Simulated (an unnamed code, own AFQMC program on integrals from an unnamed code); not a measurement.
# SiH3− (singlet): quantum Monte Carlo beside coupled cluster at scale of all distances = 0.866, 6-31++G**

How near does AFQMC come to the top of the ladder for SiH3− (singlet)?

Computed with the unnamed code, Gaussian basis, and an in-house AFQMC program on its integrals; all values are calculated. Level: 6-31++G**, frozen cores.

To be run: PBE (unrestricted); r2SCAN (unrestricted); PBE0 (unrestricted); B3LYP (unrestricted); wB97M-V (unrestricted); B2PLYP (unrestricted); CCSD(T) on RHF; CCSDT(Q) on RHF; Phaseless AFQMC, CISD trial on RHF; Phaseless AFQMC, single-determinant trial on RHF; Free-projection AFQMC, CISD trial on RHF; Free-projection AFQMC, CISD trial on RHF; UHF.

3 further runs of the same task are left out: 3 that didn't finish.

## Step 1: The geometry

The geometry derives from a PBE0/def2-TZVPD stationary point (not a proven minimum). All distances are scaled together.

4 atoms, charge -1, spin multiplicity 1.

Atoms are counted from 1 here; the program's logs count them from 0.

Bond lengths: Si1–H2 1.338 Å, Si1–H3 1.338 Å, Si1–H4 1.338 Å. Angles: H2–Si1–H3 94.0°, H2–Si1–H4 94.0°, H3–Si1–H4 94.0°.

## Step 2: PBE (unrestricted)

The input, in.yaml:

```yaml
crystal:
  periodic: [false, false, false]
  atoms:
    - {symbol: Si, position_ang: [0.000000, 0.000000, -0.069613]}
    - {symbol: H, position_ang: [1.130274, -0.000169, 0.646583]}
    - {symbol: H, position_ang: [-0.565000, 0.978929, 0.646577]}
    - {symbol: H, position_ang: [-0.565287, -0.978770, 0.646567]}
basis:
  gaussian: {orbitals: "6-31++G**"}
total_charge: -1
magnetization: {spin_polarized: true, initial_magnetization: 0}
hamiltonian: {xc: {name: PBE}}
output: {orbitals: {seedname: orbitals}}
```

Run with:

```
$ dft run in.yaml --threads 1 --pin off --events-out ev --progress --plain --max-ram 1382MiB
```

The program printed:

```text
Functional definition: PBE
  name "PBE"
  cite "Perdew, Burke & Ernzerhof, Phys. Rev. Lett. 77, 3865 (1996) doi:10.1103/PhysRevLett.77.3865"
  parent pbe
  parameter kappa = 0.804
  parameter beta = 0.06672455060314922
  exchange = pbe_x(kappa = kappa, mu = beta*pi^2/3)
  correlation = pbe_c(beta = beta)
423 factors; their error is unknown
mean field evaluation 1: about -7919.1374 eV, gradient 9.4e0 eV
mean field evaluation 2: about -7918.9986 eV, gradient 9.7e0 eV
mean field evaluation 4: about -7919.9623 eV, gradient 4.0e-1 eV
mean field evaluation 8: about -7919.9402 eV, gradient 9.0e-4 eV
mean field -7919.94017545 eV, -291.0524331195 hartree, gradient 3.0e-6 eV, S^2 0.000000; 0 other end points of the search recorded, 0 dependent functions left out
reference -7919.94021184 eV, -291.0524344569 hartree; 9, 9 occupied and 32, 32 virtual orbitals, 423 factors
Total energy: -7919.94021184 eV, -291.0524344569 hartree
```

It took 0.69 s on 1 thread of Arm Neoverse V2, shared host.

From the report: ⟨S²⟩ of the determinant 0.000 (pure singlet: 0.00).

## Step 3: r2SCAN (unrestricted)

in.yaml, as its differences from that of step 2:

```diff
@@ -11,3 +11,2 @@
 magnetization: {spin_polarized: true, initial_magnetization: 0}
-hamiltonian: {xc: {name: PBE}}
-output: {orbitals: {seedname: orbitals}}
+hamiltonian: {xc: {name: r2SCAN}}
```

Launched as before.

The program printed:

```text
Functional definition: r2SCAN
  name "r2SCAN"
  cite "Furness, Kaplan, Ning, Perdew & Sun, J. Phys. Chem. Lett. 11, 8208 (2020) doi:10.1021/acs.jpclett.0c02405"
  cite "Furness, Kaplan, Ning, Perdew & Sun, J. Phys. Chem. Lett. 11, 9248 (2020) doi:10.1021/acs.jpclett.0c03077"
  parent r2scan
  parameter k0 = 0.174
  parameter k1 = 0.065
  parameter a1 = 4.9479
  exchange = r2scan_x(k0 = k0, k1 = k1, a1 = a1)
  correlation = r2scan_c
423 factors; their error is unknown
mean field evaluation 1: about -7922.9598 eV, gradient 7.6e0 eV
mean field evaluation 2: about -7923.1502 eV, gradient 6.3e0 eV
mean field evaluation 4: about -7923.5043 eV, gradient 2.4e-1 eV
mean field evaluation 8: about -7923.4796 eV, gradient 9.9e-4 eV
mean field -7923.47962576 eV, -291.1825055193 hartree, gradient 4.4e-6 eV, S^2 0.000000; 0 other end points of the search recorded, 0 dependent functions left out
reference -7923.47965811 eV, -291.1825067082 hartree; 9, 9 occupied and 32, 32 virtual orbitals, 423 factors
Total energy: -7923.47965811 eV, -291.1825067082 hartree
```

It took 1.4 s on 1 thread of Arm Neoverse V2, shared host.

From the report: ⟨S²⟩ of the determinant 0.000 (pure singlet: 0.00).

## Step 4: PBE0 (unrestricted)

in.yaml, as its differences from that of step 3:

```diff
@@ -11,2 +11,3 @@
 magnetization: {spin_polarized: true, initial_magnetization: 0}
-hamiltonian: {xc: {name: r2SCAN}}
+hamiltonian: {xc: {name: PBE0}}
+output: {orbitals: {seedname: orbitals}}
```

Same command.

The program printed:

```text
Functional definition: PBE0
  name "PBE0"
  cite "Adamo & Barone, J. Chem. Phys. 110, 6158 (1999) doi:10.1063/1.478522"
  cite "Perdew, Burke & Ernzerhof, Phys. Rev. Lett. 77, 3865 (1996) doi:10.1103/PhysRevLett.77.3865"
  parent pbe
  parameter a = 0.25
  parameter kappa = 0.804
  parameter beta = 0.06672455060314922
  exchange = (1 - a)*pbe_x(kappa = kappa, mu = beta*pi^2/3) + a*exact_x
  correlation = pbe_c(beta = beta)
360 factors; integrals over basis functions are off by at most 8.6e-4 eV
mean field evaluation 1: about -7920.5498 eV, gradient 5.4e0 eV
mean field evaluation 2: about -7920.7108 eV, gradient 3.3e0 eV
mean field evaluation 4: about -7920.8067 eV, gradient 5.4e-1 eV
mean field evaluation 8: about -7920.8438 eV, gradient 1.8e-2 eV
mean field -7920.84384460 eV, -291.0856423482 hartree, gradient 1.9e-5 eV, S^2 0.000000; 0 other end points of the search recorded, 0 dependent functions left out
reference -7920.84387370 eV, -291.0856434176 hartree; 9, 9 occupied and 32, 32 virtual orbitals, 360 factors
Total energy: -7920.84387370 eV, -291.0856434176 hartree
```

Wall time 0.81 s (1 thread of Arm Neoverse V2, shared host).

From the report: ⟨S²⟩ of the determinant 0.000 (pure singlet: 0.00).

## Step 5: B3LYP (unrestricted)

in.yaml, as its differences from that of step 4:

```diff
@@ -11,3 +11,2 @@
 magnetization: {spin_polarized: true, initial_magnetization: 0}
-hamiltonian: {xc: {name: PBE0}}
-output: {orbitals: {seedname: orbitals}}
+hamiltonian: {xc: {name: B3LYP}}
```

Same command.

The program printed:

```text
Functional definition: B3LYP
  name "B3LYP"
  cite "Stephens, Devlin, Chabalowski & Frisch, J. Phys. Chem. 98, 11623 (1994) doi:10.1021/j100096a001"
  cite "Becke, Phys. Rev. A 38, 3098 (1988) doi:10.1103/PhysRevA.38.3098"
  cite "Lee, Yang & Parr, Phys. Rev. B 37, 785 (1988) doi:10.1103/PhysRevB.37.785"
  cite "Vosko, Wilk & Nusair, Can. J. Phys. 58, 1200 (1980) doi:10.1139/p80-159"
  parameter a0 = 0.2
  parameter ax = 0.72
  parameter ac = 0.81
  exchange = (1 - a0 - ax)*slater_x + ax*b88_x + a0*exact_x
  correlation = (1 - ac)*vwn_rpa_c + ac*lyp_c
360 factors; integrals over basis functions are off by at most 8.6e-4 eV
mean field evaluation 1: about -7924.6910 eV, gradient 6.7e0 eV
mean field evaluation 2: about -7924.8713 eV, gradient 4.8e0 eV
mean field evaluation 4: about -7925.0874 eV, gradient 1.8e-1 eV
mean field evaluation 8: about -7925.1144 eV, gradient 2.6e-3 eV
mean field -7925.11435796 eV, -291.2425808194 hartree, gradient 1.4e-5 eV, S^2 0.000000; 0 other end points of the search recorded, 0 dependent functions left out
reference -7925.11454767 eV, -291.2425877913 hartree; 9, 9 occupied and 32, 32 virtual orbitals, 360 factors
Total energy: -7925.11454767 eV, -291.2425877913 hartree
```

Run time: 0.78 s. Hardware: 1 thread of Arm Neoverse V2, shared host.

From the report: ⟨S²⟩ of the determinant 0.000 (pure singlet: 0.00).

## Step 6: wB97M-V (unrestricted)

in.yaml, as its differences from that of step 5:

```diff
@@ -11,2 +11,3 @@
 magnetization: {spin_polarized: true, initial_magnetization: 0}
-hamiltonian: {xc: {name: B3LYP}}
+hamiltonian: {xc: {name: wB97M-V}}
+output: {orbitals: {seedname: orbitals}}
```

The command is unchanged.

The program printed:

```text
Functional definition: wB97M-V
  name "wB97M-V"
  cite "Mardirossian & Head-Gordon, J. Chem. Phys. 144, 214110 (2016) doi:10.1063/1.4952647"
  cite "Becke, J. Chem. Phys. 107, 8554 (1997) doi:10.1063/1.475007"
  cite "Vydrov & Van Voorhis, J. Chem. Phys. 133, 244103 (2010) doi:10.1063/1.3521275"
  # Of w^i u^j: cxij and so on, Table III.
  parameter omega = 0.3/bohr
  parameter cx = 0.15
  parameter cx01 = 1.007
  parameter cx10 = 0.259
  parameter css00 = 0.443
  parameter css04 = -1.437
  parameter css10 = -4.535
  parameter css20 = -3.390
  parameter css43 = 4.278
  parameter cos00 = 1.000
  parameter cos10 = 1.358
  parameter cos20 = 2.924
  parameter cos21 = -8.812
  parameter cos60 = -1.390
  parameter cos61 = 9.142
  parameter b = 6.0
  parameter c = 0.01
  gx(w, u) = 1 - cx + cx01*u + cx10*w
  gss(w, u) = css00 + css04*u^4 + css10*w + css20*w^2 + css43*w^4*u^3
  gos(w, u) = cos00 + cos10*w + (cos20 + cos21*u)*w^2 + (cos60 + cos61*u)*w^6
  exchange = spin_sum(e_x_unif_sr(omega)*gx(b97_w, b97_u_x)) + cx*exact_x_sr(omega) + exact_x_lr(omega)
  correlation = spin_sum(e_c_pw_mod_same_spin*gss(b97_w, b97_u_same))
      + integral(e_c_pw_mod_opposite_spin*gos(b97_w_opposite, b97_u_opposite)) + vv10(b, c)
360 factors; integrals over basis functions are off by at most 8.6e-4 eV
118 factors; integrals over basis functions are off by at most 2.3e-5 eV
mean field evaluation 1: about -7923.1870 eV, gradient 3.9e0 eV
mean field evaluation 2: about -7923.3577 eV, gradient 9.5e-1 eV
mean field evaluation 4: about -7923.3999 eV, gradient 3.2e-1 eV
mean field evaluation 8: about -7923.4041 eV, gradient 7.7e-3 eV
mean field evaluation 16: about -7923.4041 eV, gradient 1.5e-5 eV
mean field -7923.40414384 eV, -291.1797316100 hartree, gradient 1.5e-5 eV, S^2 0.000000; 0 other end points of the search recorded, 0 dependent functions left out
reference -7923.40418625 eV, -291.1797331686 hartree; 9, 9 occupied and 32, 32 virtual orbitals, 360 factors
Total energy: -7923.40418625 eV, -291.1797331686 hartree
```

It took 3.7 s on 1 thread of Arm Neoverse V2, shared host.

From the report: ⟨S²⟩ of the determinant 0.000 (pure singlet: 0.00).

## Step 7: B2PLYP (unrestricted)

in.yaml, as its differences from that of step 6:

```diff
@@ -11,3 +11,3 @@
 magnetization: {spin_polarized: true, initial_magnetization: 0}
-hamiltonian: {xc: {name: wB97M-V}}
-output: {orbitals: {seedname: orbitals}}
+hamiltonian: {xc: {name: B2PLYP}}
+correlation: {electrons: outside_noble_gas}
```

The command is unchanged.

The program printed:

```text
Functional definition: B2PLYP
  name "B2PLYP"
  cite "Grimme, J. Chem. Phys. 124, 034108 (2006) doi:10.1063/1.2148954"
  cite "Becke, Phys. Rev. A 38, 3098 (1988) doi:10.1103/PhysRevA.38.3098"
  cite "Lee, Yang & Parr, Phys. Rev. B 37, 785 (1988) doi:10.1103/PhysRevB.37.785"
  parameter a = 0.53
  parameter c = 0.27
  exchange = (1 - a)*b88_x + a*exact_x
  correlation = (1 - c)*lyp_c + c*(mp2_os + mp2_ss)
360 factors; integrals over basis functions are off by at most 8.6e-4 eV
mean field evaluation 1: about -7919.3034 eV, gradient 3.9e0 eV
mean field evaluation 2: about -7919.3105 eV, gradient 3.9e0 eV
mean field evaluation 4: about -7919.4757 eV, gradient 4.4e-1 eV
mean field evaluation 8: about -7919.4782 eV, gradient 4.0e-3 eV
mean field evaluation 16: about -7919.4782 eV, gradient 1.1e-6 eV
mean field -7919.47815386 eV, -291.0354541394 hartree, gradient 1.1e-6 eV, S^2 0.000000; 0 other end points of the search recorded, 0 dependent functions left out
5 core orbitals not correlated: weight in the atoms' cores, before any rotation towards them, 1.000 or more for the frozen orbitals, at most 0.000 for the correlated occupied ones
reference -7919.47827578 eV, -291.0354586198 hartree; 4, 4 occupied and 32, 32 virtual orbitals, 360 factors
second order -3.78242364 eV of doubles, -0.00000000 eV of singles
Total energy: -7920.49953017 eV, -291.0729890262 hartree
```

Wall time 0.93 s (1 thread of Arm Neoverse V2, shared host).

From the report: ⟨S²⟩ of the determinant 0.000 (pure singlet: 0.00).

## Step 8: CCSD(T) on RHF

in.yaml, as its differences from that of step 7:

```diff
@@ -10,4 +10,3 @@
 total_charge: -1
-magnetization: {spin_polarized: true, initial_magnetization: 0}
-hamiltonian: {xc: {name: B2PLYP}}
-correlation: {electrons: outside_noble_gas}
+magnetization: {spin_polarized: false}
+correlation: {method: ccsd_t, electrons: outside_noble_gas, hamiltonian_folder: ham}
```

The command is unchanged.

The program printed:

```text
Functional definition: HF
  name "HF"
  cite "Fock, Z. Phys. 61, 126 (1930) doi:10.1007/BF01340294"
  parent pbe
  exchange = exact_x
  correlation = 0
360 factors; integrals over basis functions are off by at most 8.6e-4 eV
mean field evaluation 1: about -7906.2683 eV, gradient 9.8e0 eV
mean field evaluation 2: about -7906.2741 eV, gradient 9.9e0 eV
mean field evaluation 4: about -7906.9182 eV, gradient 8.1e-1 eV
mean field evaluation 8: about -7906.9269 eV, gradient 4.0e-3 eV
mean field evaluation 16: about -7906.9269 eV, gradient 7.9e-6 eV
mean field -7906.92689062 eV, -290.5742037229 hartree, gradient 7.9e-6 eV, S^2 0.000000; 0 other end points of the search recorded, 0 dependent functions left out
5 core orbitals not correlated: weight in the atoms' cores, before any rotation towards them, 1.000 or more for the frozen orbitals, at most 0.000 for the correlated occupied ones
reference -7906.92689062 eV, -290.5742037229 hartree; 4, 4 occupied and 32, 32 virtual orbitals, 360 factors
second order -3.07090083 eV of doubles, -0.00000000 eV of singles
cycle   1  -3.57114207 eV  change   -5.0e-1 eV  update   5.3e-2
cycle   2  -3.74237873 eV  change   -1.7e-1 eV  update   1.8e-2
cycle   3  -3.74433192 eV  change   -2.0e-3 eV  update   3.9e-3
cycle   4  -3.74323485 eV  change    1.1e-3 eV  update   1.2e-3
cycle   5  -3.74301275 eV  change    2.2e-4 eV  update   4.2e-4
cycle   6  -3.74299049 eV  change    2.2e-5 eV  update   1.4e-4
cycle   7  -3.74301793 eV  change   -2.7e-5 eV  update   6.1e-5
cycle   8  -3.74302763 eV  change   -9.7e-6 eV  update   2.7e-5
cycle   9  -3.74301930 eV  change    8.3e-6 eV  update   8.6e-6
perturbative correction -0.07660932 eV, -0.0028153405 hartree
Total energy: -7910.74651924 eV, -290.7145724855 hartree
```

Run time: 0.27 s. Hardware: 1 thread of Arm Neoverse V2, shared host.

From the report: correlation -3.8196 eV; T1 0.011; largest double amplitude 0.05.

This run also writes the integrals to the folder ham.

## Step 9: CCSDT(Q) on RHF

in.yaml, as its differences from that of step 8:

```diff
@@ -11,2 +11,2 @@
 magnetization: {spin_polarized: false}
-correlation: {method: ccsd_t, electrons: outside_noble_gas, hamiltonian_folder: ham}
+correlation: {method: ccsdt_q, electrons: outside_noble_gas}
```

Same command.

The program printed:

```text
Functional definition: HF
  name "HF"
  cite "Fock, Z. Phys. 61, 126 (1930) doi:10.1007/BF01340294"
  parent pbe
  exchange = exact_x
  correlation = 0
681 factors; integrals over basis functions are off by at most 1.5e-7 eV
mean field evaluation 1: about -7906.2687 eV, gradient 9.8e0 eV
mean field evaluation 2: about -7906.2741 eV, gradient 9.9e0 eV
mean field evaluation 4: about -7906.9180 eV, gradient 8.1e-1 eV
mean field evaluation 8: about -7906.9269 eV, gradient 4.0e-3 eV
mean field evaluation 16: about -7906.9269 eV, gradient 9.2e-6 eV
mean field -7906.92692223 eV, -290.5742048843 hartree, gradient 9.2e-6 eV, S^2 0.000000; 0 other end points of the search recorded, 0 dependent functions left out
5 core orbitals not correlated: weight in the atoms' cores, before any rotation towards them, 1.000 or more for the frozen orbitals, at most 0.000 for the correlated occupied ones
reference -7906.92692223 eV, -290.5742048843 hartree; 4, 4 occupied and 32, 32 virtual orbitals, 681 factors
second order -3.07095169 eV of doubles, -0.00000000 eV of singles
cycle   1  -3.57116308 eV  change   -5.0e-1 eV  update   5.8e-2
cycle   2  -3.81944762 eV  change   -2.5e-1 eV  update   2.3e-2
cycle   3  -3.83601603 eV  change   -1.7e-2 eV  update   7.0e-3
cycle   4  -3.83505619 eV  change    9.6e-4 eV  update   2.8e-3
cycle   5  -3.83444327 eV  change    6.1e-4 eV  update   9.8e-4
cycle   6  -3.83414266 eV  change    3.0e-4 eV  update   3.6e-4
cycle   7  -3.83427672 eV  change   -1.3e-4 eV  update   1.3e-4
cycle   8  -3.83435812 eV  change   -8.1e-5 eV  update   5.3e-5
cycle   9  -3.83434919 eV  change    8.9e-6 eV  update   1.8e-5
cycle  10  -3.83433522 eV  change    1.4e-5 eV  update   7.6e-6
cycle  11  -3.83433295 eV  change    2.3e-6 eV  update   3.6e-6
cycle  12  -3.83433459 eV  change   -1.6e-6 eV  update   1.8e-6
cycle  13  -3.83433731 eV  change   -2.7e-6 eV  update   7.7e-7
cycle  14  -3.83433723 eV  change    7.5e-8 eV  update   2.8e-7
perturbative correction -0.00247736 eV, -0.0000910414 hartree
Total energy: -7910.76373682 eV, -290.7152052200 hartree
```

Run time: 2.1 s. Hardware: 1 thread of Arm Neoverse V2, shared host.

From the report: correlation -3.8368 eV; T1 0.011; largest double amplitude 0.05.

## Step 10: Phaseless AFQMC, CISD trial on RHF

It reads the integrals that the CCSD(T) run on this determinant wrote.

Run with:

```
$ afqmc ham --method phaseless --trial cisd --walkers 70 --populations 1 --least-time 40 --time-step 0.005 --steps-per-block 50 --equilibration-blocks 28 --max-blocks 300 --target-error 0.00034 --factor-cut 1e-05 --seed 1246 --release-times 0.24,0.51,0.99,1.62,2.4 --release-step 0.03 --release-every 4 --taylor-order 6
```

The program printed:

```text
orbitals 36  electrons 4 4  factors 280 of 360
reference energy -290.57420372 Eh
CCSD correlation -0.13755329 Eh in 10 cycles, weight of the determinant in the CISD state 0.9225
energy of the start -290.711757 Eh
 block  time / (1/Eh)  mean weight  energy / Eh
     1     0.250  1.0007  -290.710682
     2     0.500  0.9995  -290.711590
     3     0.750  1.0005  -290.712175
     4     1.000  0.9988  -290.712964
     5     1.250  1.0010  -290.714488
     6     1.500  1.0006  -290.714899
     7     1.750  1.0008  -290.714032
     8     2.000  1.0010  -290.713830
     9     2.250  1.0020  -290.714114
    10     2.500  1.0006  -290.713808
    13     3.250  0.9995  -290.713244
    17     4.250  1.0001  -290.714414
    21     5.250  0.9996  -290.714516
    25     6.250  1.0001  -290.713310
    29     7.250  1.0005  -290.715043
    33     8.250  0.9997  -290.713589
    37     9.250  0.9998  -290.715177
    41    10.250  1.0012  -290.716843
    45    11.250  1.0011  -290.714544
    49    12.250  1.0003  -290.713863
    53    13.250  0.9993  -290.713984
    57    14.250  1.0017  -290.715886
    61    15.250  0.9992  -290.715794
    65    16.250  0.9994  -290.714147
    69    17.250  0.9992  -290.715234
    73    18.250  1.0001  -290.713951
    77    19.250  1.0006  -290.713996
    81    20.250  0.9986  -290.713718
    85    21.250  1.0000  -290.714864
    89    22.250  0.9988  -290.717055
    93    23.250  1.0015  -290.713887
    97    24.250  0.9986  -290.713757
   101    25.250  1.0015  -290.713824
   105    26.250  1.0017  -290.714112
   109    27.250  0.9999  -290.715555
   113    28.250  1.0010  -290.715815
   117    29.250  0.9988  -290.719282
   121    30.250  1.0004  -290.717740
   125    31.250  0.9992  -290.714658
   129    32.250  1.0000  -290.713309
   133    33.250  1.0011  -290.714927
   137    34.250  0.9999  -290.717145
   141    35.250  0.9998  -290.715748
   145    36.250  0.9974  -290.715591
   149    37.250  0.9998  -290.714312
   153    38.250  1.0011  -290.716309
   157    39.250  0.9996  -290.714857
   161    40.250  0.9998  -290.713698
   165    41.250  1.0011  -290.716761
   169    42.250  0.9996  -290.715456
   173    43.250  0.9998  -290.716668
   177    44.250  0.9997  -290.714919
   181    45.250  0.9996  -290.714576
   185    46.250  0.9981  -290.717073
blocks merged  error / Eh  count
     1  0.000102  160
     2  0.000123  80
     4  0.000161  40
     8  0.000204  20
    16  0.000234  10
released: time / (1/Eh)  energy / Eh  error  mean overlap
  0.24  -290.715324  0.000184  1.0042
  0.51  -290.715290  0.000185  1.0075
  0.99  -290.715050  0.000143  1.0098
  1.62  -290.715156  0.000162  1.0229
  2.40  -290.715310  0.000173  1.0202
energy -290.715189 +/- 0.000204 Eh
```

Energy -7910.7633 ± 0.0055 eV. The run doesn't count as converged. Caveats: constraint bias not in the error; error not settled.

(Part 1 of 2 ends here.)
